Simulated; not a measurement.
# C2HSi (doublet): wB97M-V, HSE06, B2PLYP, RPA-PBE over vertical spin and charge gaps and displaced geometries, cc-pVDZ

Aim: run C2HSi (doublet) with these functionals over vertical spin and charge gaps and displaced geometries, and hold them against the top wave-function level at the same points.

Program: an electronic-structure code, Gaussian basis. Level of theory: cc-pVDZ, all electrons in the functionals, frozen cores in the correlation of double hybrids and RPA. These are calculated values, not measurements.

Plan: wB97M-V, HSE06, B2PLYP, RPA-PBE, at charge 0, doublet; charge 0, quartet; charge 1, singlet; charge 1, triplet; displaced geometry v1; displaced geometry v2 (not every functional at every point).

17 further runs of the same task are left out: 6 that didn't finish, 11 set aside as unsound or not needed. Runs told in other sessions of the task aren't counted.

### Step 1. The geometry

The geometry is a PBE0/def2-TZVP stationary point (not a proven minimum).

4 atoms, charge 0, spin multiplicity 2.

Atoms are counted from 1 here; the program's logs count them from 0.

Bond lengths: C1–Si2 1.809 Å, Si2–C3 1.662 Å, C3–H4 1.076 Å. Angles: C1–Si2–C3 147.7°, Si2–C3–H4 159.6°.

No dispersion term is added; wB97M-V holds VV10 nonlocal correlation. HSE06 is the plane-wave form.

The geometry shown and the zero of energy belong to the point charge 0, doublet. The yardstick, UCCSD(T), and other wave-function levels (R restricted, U unrestricted, valence and pair active spaces) come from earlier runs.

### Step 2. wB97M-V, charge 0, doublet

Input file in.yaml:

```yaml
crystal:
  periodic: [false, false, false]
  atoms:
    - {symbol: C, position_ang: [-0.012455, -0.277117, 1.755797]}
    - {symbol: Si, position_ang: [-0.004451, 0.227208, 0.018184]}
    - {symbol: C, position_ang: [0.039031, -0.233056, -1.577710]}
    - {symbol: H, position_ang: [-0.192654, -0.251725, -2.628772]}
basis:
  gaussian: {orbitals: cc-pVDZ}
magnetization: {spin_polarized: true, initial_magnetization: 1}
hamiltonian: {xc: {name: wB97M-V}}
output: {orbitals: {seedname: orbitals}}
```

The run is started by

```sh
$ dft run in.yaml --threads 1 --pin off --events-out ev --progress --plain --max-ram 2393MiB
```

The program printed, shortened:

```text
Functional definition: wB97M-V
  name "wB97M-V"
  cite "Mardirossian & Head-Gordon, J. Chem. Phys. 144, 214110 (2016) doi:10.1063/1.4952647"
  cite "Becke, J. Chem. Phys. 107, 8554 (1997) doi:10.1063/1.475007"
  cite "Vydrov & Van Voorhis, J. Chem. Phys. 133, 244103 (2010) doi:10.1063/1.3521275"
  # Of w^i u^j: cxij and so on, Table III.
[...]
  gx(w, u) = 1 - cx + cx01*u + cx10*w
  gss(w, u) = css00 + css04*u^4 + css10*w + css20*w^2 + css43*w^4*u^3
  gos(w, u) = cos00 + cos10*w + (cos20 + cos21*u)*w^2 + (cos60 + cos61*u)*w^6
[...]
      + integral(e_c_pw_mod_opposite_spin*gos(b97_w_opposite, b97_u_opposite)) + vv10(b, c)
495 factors; integrals over basis functions are off by at most 7.5e-4 eV
161 factors; integrals over basis functions are off by at most 8.7e-6 eV
[...]
mean field -9957.29305873 eV, -365.9237706126 hartree, gradient 3.6e-6 eV, S^2 1.371785; 8 other end points of the search recorded, 0 dependent functions left out
reference -9957.29308986 eV, -365.9237717565 hartree; 14, 13 occupied and 37, 38 virtual orbitals, 495 factors
Total energy: -9957.29308986 eV, -365.9237717565 hartree
```

Run time: 34 s. Hardware: 1 thread of Arm Neoverse V1, shared host.

From the report: ⟨S²⟩ of the determinant 1.372 (pure doublet: 0.75). The determinant of wB97M-V (⟨S²⟩ 1.37) is far from a pure spin state, so its energy mixes those of several spin states; that is harmless only where they are near-degenerate.

### Step 3. wB97M-V, charge 0, quartet

in.yaml: that of step 2 with these lines changed.

```diff
@@ -9,3 +9,3 @@
   gaussian: {orbitals: cc-pVDZ}
-magnetization: {spin_polarized: true, initial_magnetization: 1}
+magnetization: {spin_polarized: true, initial_magnetization: 3}
 hamiltonian: {xc: {name: wB97M-V}}
```

Same command.

The program printed, shortened:

```text
Functional definition: wB97M-V
  name "wB97M-V"
  cite "Mardirossian & Head-Gordon, J. Chem. Phys. 144, 214110 (2016) doi:10.1063/1.4952647"
  cite "Becke, J. Chem. Phys. 107, 8554 (1997) doi:10.1063/1.475007"
  cite "Vydrov & Van Voorhis, J. Chem. Phys. 133, 244103 (2010) doi:10.1063/1.3521275"
  # Of w^i u^j: cxij and so on, Table III.
[...]
  gx(w, u) = 1 - cx + cx01*u + cx10*w
  gss(w, u) = css00 + css04*u^4 + css10*w + css20*w^2 + css43*w^4*u^3
  gos(w, u) = cos00 + cos10*w + (cos20 + cos21*u)*w^2 + (cos60 + cos61*u)*w^6
[...]
      + integral(e_c_pw_mod_opposite_spin*gos(b97_w_opposite, b97_u_opposite)) + vv10(b, c)
495 factors; integrals over basis functions are off by at most 7.5e-4 eV
161 factors; integrals over basis functions are off by at most 8.7e-6 eV
[...]
mean field -9956.99015892 eV, -365.9126392500 hartree, gradient 1.9e-5 eV, S^2 3.948409; 4 other end points of the search recorded, 0 dependent functions left out
reference -9956.99018999 eV, -365.9126403918 hartree; 15, 12 occupied and 36, 39 virtual orbitals, 495 factors
Total energy: -9956.99018999 eV, -365.9126403918 hartree
```

Wall time 18 s (1 thread of Arm Neoverse V1, shared host).

From the report: ⟨S²⟩ of the determinant 3.948 (pure quartet: 3.75).

From charge 0, doublet: +7.0 kcal/mol.

### Step 4. wB97M-V, charge 1, singlet

in.yaml: that of step 3 with these lines changed.

```diff
@@ -9,4 +9,5 @@
   gaussian: {orbitals: cc-pVDZ}
-magnetization: {spin_polarized: true, initial_magnetization: 3}
+total_charge: 1
+magnetization: {spin_polarized: true, initial_magnetization: 0}
 hamiltonian: {xc: {name: wB97M-V}}
-output: {orbitals: {seedname: orbitals}}
+output: {forces: true, orbitals: {seedname: orbitals}}
```

Same command.

The program printed, shortened:

```text
Functional definition: wB97M-V
  name "wB97M-V"
  cite "Mardirossian & Head-Gordon, J. Chem. Phys. 144, 214110 (2016) doi:10.1063/1.4952647"
  cite "Becke, J. Chem. Phys. 107, 8554 (1997) doi:10.1063/1.475007"
  cite "Vydrov & Van Voorhis, J. Chem. Phys. 133, 244103 (2010) doi:10.1063/1.3521275"
  # Of w^i u^j: cxij and so on, Table III.
[...]
  gx(w, u) = 1 - cx + cx01*u + cx10*w
  gss(w, u) = css00 + css04*u^4 + css10*w + css20*w^2 + css43*w^4*u^3
  gos(w, u) = cos00 + cos10*w + (cos20 + cos21*u)*w^2 + (cos60 + cos61*u)*w^6
[...]
      + integral(e_c_pw_mod_opposite_spin*gos(b97_w_opposite, b97_u_opposite)) + vv10(b, c)
495 factors; integrals over basis functions are off by at most 7.5e-4 eV
161 factors; integrals over basis functions are off by at most 8.7e-6 eV
[...]
mean field -9948.54738430 eV, -365.6023730054 hartree, gradient 4.1e-5 eV, S^2 1.479107; 12 other end points of the search recorded, 0 dependent functions left out
[...]
reference -9948.54741500 eV, -365.6023741336 hartree; 13, 13 occupied and 38, 38 virtual orbitals, 495 factors
Total energy: -9948.54741500 eV, -365.6023741336 hartree
Atom 0 at    -0.012455    -0.277117     1.755797 Å, force     0.028106    -0.213468     0.396749 eV/Å
Atom 1 at    -0.004451     0.227208     0.018184 Å, force     0.035254     0.880301     1.916501 eV/Å
Atom 2 at     0.039031    -0.233056    -1.577710 Å, force    -0.158035    -0.491990    -1.647684 eV/Å
Atom 3 at    -0.192654    -0.251725    -2.628772 Å, force     0.094675    -0.174844    -0.665566 eV/Å
Dipole moment:    -0.023899     0.136573    -0.505873 e Å
```

It took 37 s on 1 thread of Arm Neoverse V1, shared host.

From the report: ⟨S²⟩ of the determinant 1.479 (pure singlet: 0.00). The determinant of wB97M-V (⟨S²⟩ 1.48) is far from a pure spin state, so its energy mixes those of several spin states; that is harmless only where they are near-degenerate.

From charge 0, doublet: +201.7 kcal/mol.

### Step 5. wB97M-V, charge 1, triplet

in.yaml: that of step 4 with these lines changed.

```diff
@@ -10,3 +10,3 @@
 total_charge: 1
-magnetization: {spin_polarized: true, initial_magnetization: 0}
+magnetization: {spin_polarized: true, initial_magnetization: 2}
 hamiltonian: {xc: {name: wB97M-V}}
```

The command is unchanged.

The program printed, shortened:

```text
Functional definition: wB97M-V
  name "wB97M-V"
  cite "Mardirossian & Head-Gordon, J. Chem. Phys. 144, 214110 (2016) doi:10.1063/1.4952647"
  cite "Becke, J. Chem. Phys. 107, 8554 (1997) doi:10.1063/1.475007"
  cite "Vydrov & Van Voorhis, J. Chem. Phys. 133, 244103 (2010) doi:10.1063/1.3521275"
  # Of w^i u^j: cxij and so on, Table III.
[...]
  gx(w, u) = 1 - cx + cx01*u + cx10*w
  gss(w, u) = css00 + css04*u^4 + css10*w + css20*w^2 + css43*w^4*u^3
  gos(w, u) = cos00 + cos10*w + (cos20 + cos21*u)*w^2 + (cos60 + cos61*u)*w^6
[...]
      + integral(e_c_pw_mod_opposite_spin*gos(b97_w_opposite, b97_u_opposite)) + vv10(b, c)
495 factors; integrals over basis functions are off by at most 7.5e-4 eV
161 factors; integrals over basis functions are off by at most 8.7e-6 eV
[...]
mean field -9947.89790039 eV, -365.5785049121 hartree, gradient 2.6e-7 eV, S^2 2.469251; 8 other end points of the search recorded, 0 dependent functions left out
[...]
reference -9947.89793119 eV, -365.5785060438 hartree; 14, 12 occupied and 37, 39 virtual orbitals, 495 factors
Total energy: -9947.89793119 eV, -365.5785060438 hartree
Atom 0 at    -0.012455    -0.277117     1.755797 Å, force     0.013535    -0.551479     1.409751 eV/Å
Atom 1 at    -0.004451     0.227208     0.018184 Å, force    -0.008420     1.262804     0.712985 eV/Å
Atom 2 at     0.039031    -0.233056    -1.577710 Å, force     0.001739    -0.615627    -1.507809 eV/Å
Atom 3 at    -0.192654    -0.251725    -2.628772 Å, force    -0.006854    -0.095698    -0.614928 eV/Å
Dipole moment:    -0.039699     0.115478    -0.414629 e Å
```

Run time: 36 s. Hardware: 1 thread of Arm Neoverse V1, shared host.

From the report: ⟨S²⟩ of the determinant 2.469 (pure triplet: 2.00).

From charge 0, doublet: +216.7 kcal/mol.

### Step 6. wB97M-V, displaced geometry v1

Input file in.yaml:

```yaml
crystal:
  periodic: [false, false, false]
  atoms:
    - {symbol: C, position_ang: [-0.021616, -0.277970, 1.774307]}
    - {symbol: Si, position_ang: [-0.014445, 0.210213, 0.025541]}
    - {symbol: C, position_ang: [0.077001, -0.190741, -1.612966]}
    - {symbol: H, position_ang: [-0.257461, -0.272224, -2.634226]}
basis:
  gaussian: {orbitals: cc-pVDZ}
magnetization: {spin_polarized: true, initial_magnetization: 1}
hamiltonian: {xc: {name: wB97M-V}}
output: {forces: true, orbitals: {seedname: orbitals}}
```

Launched as before.

The program printed, shortened:

```text
Functional definition: wB97M-V
  name "wB97M-V"
  cite "Mardirossian & Head-Gordon, J. Chem. Phys. 144, 214110 (2016) doi:10.1063/1.4952647"
  cite "Becke, J. Chem. Phys. 107, 8554 (1997) doi:10.1063/1.475007"
  cite "Vydrov & Van Voorhis, J. Chem. Phys. 133, 244103 (2010) doi:10.1063/1.3521275"
  # Of w^i u^j: cxij and so on, Table III.
[...]
  gx(w, u) = 1 - cx + cx01*u + cx10*w
  gss(w, u) = css00 + css04*u^4 + css10*w + css20*w^2 + css43*w^4*u^3
  gos(w, u) = cos00 + cos10*w + (cos20 + cos21*u)*w^2 + (cos60 + cos61*u)*w^6
[...]
      + integral(e_c_pw_mod_opposite_spin*gos(b97_w_opposite, b97_u_opposite)) + vv10(b, c)
495 factors; integrals over basis functions are off by at most 7.5e-4 eV
161 factors; integrals over basis functions are off by at most 8.6e-6 eV
[...]
mean field -9957.28123896 eV, -365.9233362443 hartree, gradient 3.9e-7 eV, S^2 1.402892; 8 other end points of the search recorded, 0 dependent functions left out
[...]
reference -9957.28126989 eV, -365.9233373806 hartree; 14, 13 occupied and 37, 38 virtual orbitals, 495 factors
Total energy: -9957.28126989 eV, -365.9233373806 hartree
Atom 0 at    -0.021616    -0.277970     1.774307 Å, force     0.048710    -0.005214     0.163598 eV/Å
Atom 1 at    -0.014445     0.210213     0.025541 Å, force    -0.028733    -0.171617    -0.980275 eV/Å
Atom 2 at     0.077001    -0.190741    -1.612966 Å, force     0.044952     0.097041     1.147706 eV/Å
Atom 3 at    -0.257461    -0.272224    -2.634226 Å, force    -0.064929     0.079790    -0.331029 eV/Å
Dipole moment:    -0.081178     0.203765    -0.427203 e Å
```

Run time: 38 s. Hardware: 1 thread of Arm Neoverse V1, shared host.

From the report: ⟨S²⟩ of the determinant 1.403 (pure doublet: 0.75). The determinant of wB97M-V (⟨S²⟩ 1.40) is far from a pure spin state, so its energy mixes those of several spin states; that is harmless only where they are near-degenerate.

From charge 0, doublet: +0.3 kcal/mol.

### Step 7. wB97M-V, displaced geometry v2

Input file in.yaml:

```yaml
crystal:
  periodic: [false, false, false]
  atoms:
    - {symbol: C, position_ang: [0.094780, -0.274601, 1.748484]}
    - {symbol: Si, position_ang: [-0.062091, 0.238098, 0.022465]}
    - {symbol: C, position_ang: [0.058012, -0.254590, -1.581609]}
    - {symbol: H, position_ang: [-0.090565, -0.328529, -2.614457]}
basis:
  gaussian: {orbitals: cc-pVDZ}
magnetization: {spin_polarized: true, initial_magnetization: 1}
hamiltonian: {xc: {name: wB97M-V}}
output: {forces: true, orbitals: {seedname: orbitals}}
```

Same command.

The program printed, shortened:

```text
Functional definition: wB97M-V
  name "wB97M-V"
  cite "Mardirossian & Head-Gordon, J. Chem. Phys. 144, 214110 (2016) doi:10.1063/1.4952647"
  cite "Becke, J. Chem. Phys. 107, 8554 (1997) doi:10.1063/1.475007"
  cite "Vydrov & Van Voorhis, J. Chem. Phys. 133, 244103 (2010) doi:10.1063/1.3521275"
  # Of w^i u^j: cxij and so on, Table III.
[...]
  gx(w, u) = 1 - cx + cx01*u + cx10*w
  gss(w, u) = css00 + css04*u^4 + css10*w + css20*w^2 + css43*w^4*u^3
  gos(w, u) = cos00 + cos10*w + (cos20 + cos21*u)*w^2 + (cos60 + cos61*u)*w^6
[...]
      + integral(e_c_pw_mod_opposite_spin*gos(b97_w_opposite, b97_u_opposite)) + vv10(b, c)
495 factors; integrals over basis functions are off by at most 7.4e-4 eV
161 factors; integrals over basis functions are off by at most 9.1e-6 eV
[...]
mean field -9957.24600537 eV, -365.9220414335 hartree, gradient 4.7e-6 eV, S^2 1.385571; 8 other end points of the search recorded, 0 dependent functions left out
[...]
reference -9957.24603661 eV, -365.9220425815 hartree; 14, 13 occupied and 37, 38 virtual orbitals, 495 factors
Total energy: -9957.24603661 eV, -365.9220425815 hartree
Atom 0 at     0.094780    -0.274601     1.748484 Å, force    -0.004647    -0.042816     0.421796 eV/Å
Atom 1 at    -0.062091     0.238098     0.022465 Å, force     0.022473    -0.218706    -1.052613 eV/Å
Atom 2 at     0.058012    -0.254590    -1.581609 Å, force     0.331784     0.344454     2.244373 eV/Å
Atom 3 at    -0.090565    -0.328529    -2.614457 Å, force    -0.349610    -0.082932    -1.613555 eV/Å
Dipole moment:    -0.100773     0.210589    -0.441100 e Å
```

It took 38 s on 1 thread of Arm Neoverse V1, shared host.

From the report: ⟨S²⟩ of the determinant 1.386 (pure doublet: 0.75). The determinant of wB97M-V (⟨S²⟩ 1.39) is far from a pure spin state, so its energy mixes those of several spin states; that is harmless only where they are near-degenerate.

From charge 0, doublet: +1.1 kcal/mol.

### Step 8. HSE06, charge 0, doublet

Input file in.yaml:

```yaml
crystal:
  periodic: [false, false, false]
  atoms:
    - {symbol: C, position_ang: [-0.012455, -0.277117, 1.755797]}
    - {symbol: Si, position_ang: [-0.004451, 0.227208, 0.018184]}
    - {symbol: C, position_ang: [0.039031, -0.233056, -1.577710]}
    - {symbol: H, position_ang: [-0.192654, -0.251725, -2.628772]}
basis:
  gaussian: {orbitals: cc-pVDZ}
magnetization: {spin_polarized: true, initial_magnetization: 1}
hamiltonian: {xc: {name: HSE06}}
```

Launched as before.

The program printed, shortened:

```text
Functional definition: HSE06
  name "HSE06"
  cite "Heyd, Scuseria & Ernzerhof, J. Chem. Phys. 118, 8207 (2003) doi:10.1063/1.1564060"
  cite "Krukau, Vydrov, Izmaylov & Scuseria, J. Chem. Phys. 125, 224106 (2006) doi:10.1063/1.2404663"
  cite "Heyd & Scuseria, J. Chem. Phys. 120, 7274 (2004) doi:10.1063/1.1668634"
  cite "Ernzerhof & Perdew, J. Chem. Phys. 109, 3313 (1998) doi:10.1063/1.476928"
  cite "Perdew, Burke & Ernzerhof, Phys. Rev. Lett. 77, 3865 (1996) doi:10.1103/PhysRevLett.77.3865"
  parent pbe
[...]
  # The whole range is PBE's own exchange, as in plane waves. The composition of these papers is wPBEh.
[...]
495 factors; integrals over basis functions are off by at most 7.5e-4 eV
55 factors; integrals over basis functions are off by at most 3.7e-7 eV
[...]
mean field -9952.54762335 eV, -365.7493790789 hartree, gradient 5.8e-6 eV, S^2 1.368396; 10 other end points of the search recorded, 0 dependent functions left out
reference -9952.54765021 eV, -365.7493800661 hartree; 14, 13 occupied and 37, 38 virtual orbitals, 495 factors
Total energy: -9952.54765021 eV, -365.7493800661 hartree
```

Wall time 11 s (1 thread of Arm Neoverse V1, shared host).

From the report: ⟨S²⟩ of the determinant 1.368 (pure doublet: 0.75). The determinant of HSE06 (⟨S²⟩ 1.37) is far from a pure spin state, so its energy mixes those of several spin states; that is harmless only where they are near-degenerate.

### Step 9. HSE06, charge 0, quartet

in.yaml: that of step 8 with these lines changed.

```diff
@@ -9,3 +9,3 @@
   gaussian: {orbitals: cc-pVDZ}
-magnetization: {spin_polarized: true, initial_magnetization: 1}
+magnetization: {spin_polarized: true, initial_magnetization: 3}
 hamiltonian: {xc: {name: HSE06}}
```

Same command.

The program printed, shortened:

```text
Functional definition: HSE06
  name "HSE06"
  cite "Heyd, Scuseria & Ernzerhof, J. Chem. Phys. 118, 8207 (2003) doi:10.1063/1.1564060"
  cite "Krukau, Vydrov, Izmaylov & Scuseria, J. Chem. Phys. 125, 224106 (2006) doi:10.1063/1.2404663"
  cite "Heyd & Scuseria, J. Chem. Phys. 120, 7274 (2004) doi:10.1063/1.1668634"
  cite "Ernzerhof & Perdew, J. Chem. Phys. 109, 3313 (1998) doi:10.1063/1.476928"
  cite "Perdew, Burke & Ernzerhof, Phys. Rev. Lett. 77, 3865 (1996) doi:10.1103/PhysRevLett.77.3865"
  parent pbe
[...]
  # The whole range is PBE's own exchange, as in plane waves. The composition of these papers is wPBEh.
[...]
495 factors; integrals over basis functions are off by at most 7.5e-4 eV
55 factors; integrals over basis functions are off by at most 3.7e-7 eV
[...]
mean field -9952.31763839 eV, -365.7409272878 hartree, gradient 1.6e-5 eV, S^2 4.001468; 5 other end points of the search recorded, 0 dependent functions left out
reference -9952.31766682 eV, -365.7409283323 hartree; 15, 12 occupied and 36, 39 virtual orbitals, 495 factors
Total energy: -9952.31766682 eV, -365.7409283323 hartree
```

It took 4.5 s on 1 thread of Arm Neoverse V1, shared host.

From the report: ⟨S²⟩ of the determinant 4.001 (pure quartet: 3.75).

From charge 0, doublet: +5.3 kcal/mol.

### Step 10. B2PLYP, charge 0, doublet

in.yaml: that of step 9 with these lines changed.

```diff
@@ -9,3 +9,4 @@
   gaussian: {orbitals: cc-pVDZ}
-magnetization: {spin_polarized: true, initial_magnetization: 3}
-hamiltonian: {xc: {name: HSE06}}
+magnetization: {spin_polarized: true, initial_magnetization: 1}
+hamiltonian: {xc: {name: B2PLYP}}
+correlation: {electrons: outside_noble_gas}
```

The command is unchanged.

The program printed, shortened:

```text
Functional definition: B2PLYP
  name "B2PLYP"
  cite "Grimme, J. Chem. Phys. 124, 034108 (2006) doi:10.1063/1.2148954"
  cite "Becke, Phys. Rev. A 38, 3098 (1988) doi:10.1103/PhysRevA.38.3098"
  cite "Lee, Yang & Parr, Phys. Rev. B 37, 785 (1988) doi:10.1103/PhysRevB.37.785"
[...]
495 factors; integrals over basis functions are off by at most 7.5e-4 eV
[...]
mean field -9950.39942696 eV, -365.6704343177 hartree, gradient 1.9e-7 eV, S^2 1.781314; 11 other end points of the search recorded, 0 dependent functions left out
7 core orbitals not correlated: weight in the atoms' cores, before any rotation towards them, 1.000 or more for the frozen orbitals, at most 0.000 for the correlated occupied ones
reference -9950.39955193 eV, -365.6704389103 hartree; 7, 6 occupied and 37, 38 virtual orbitals, 495 factors
second order -9.44185061 eV of doubles, -0.00000000 eV of singles
Total energy: -9952.94885159 eV, -365.7641239451 hartree
```

It took 15 s on 1 thread of Arm Neoverse V1, shared host.

From the report: ⟨S²⟩ of the determinant 1.781 (pure doublet: 0.75). The determinant of B2PLYP (⟨S²⟩ 1.78) is far from a pure spin state, so its energy mixes those of several spin states; that is harmless only where they are near-degenerate.

### Step 11. B2PLYP, charge 0, quartet

in.yaml: that of step 10 with these lines changed.

```diff
@@ -9,3 +9,3 @@
   gaussian: {orbitals: cc-pVDZ}
-magnetization: {spin_polarized: true, initial_magnetization: 1}
+magnetization: {spin_polarized: true, initial_magnetization: 3}
 hamiltonian: {xc: {name: B2PLYP}}
```

Launched as before.

The program printed, shortened:

```text
Functional definition: B2PLYP
  name "B2PLYP"
  cite "Grimme, J. Chem. Phys. 124, 034108 (2006) doi:10.1063/1.2148954"
  cite "Becke, Phys. Rev. A 38, 3098 (1988) doi:10.1103/PhysRevA.38.3098"
  cite "Lee, Yang & Parr, Phys. Rev. B 37, 785 (1988) doi:10.1103/PhysRevB.37.785"
[...]
495 factors; integrals over basis functions are off by at most 7.5e-4 eV
[...]
mean field -9950.33652470 eV, -365.6681227022 hartree, gradient 7.8e-6 eV, S^2 4.228851; 6 other end points of the search recorded, 0 dependent functions left out
7 core orbitals not correlated: weight in the atoms' cores, before any rotation towards them, 1.000 or more for the frozen orbitals, at most 0.000 for the correlated occupied ones
reference -9950.33665168 eV, -365.6681273688 hartree; 8, 5 occupied and 36, 39 virtual orbitals, 495 factors
second order -8.89788054 eV of doubles, -0.00000000 eV of singles
Total energy: -9952.73907942 eV, -365.7564149600 hartree
```

It took 4.6 s on 1 thread of Arm Neoverse V1, shared host.

From the report: ⟨S²⟩ of the determinant 4.229 (pure quartet: 3.75).

From charge 0, doublet: +4.8 kcal/mol.

(Continued in part 2 of 2.)
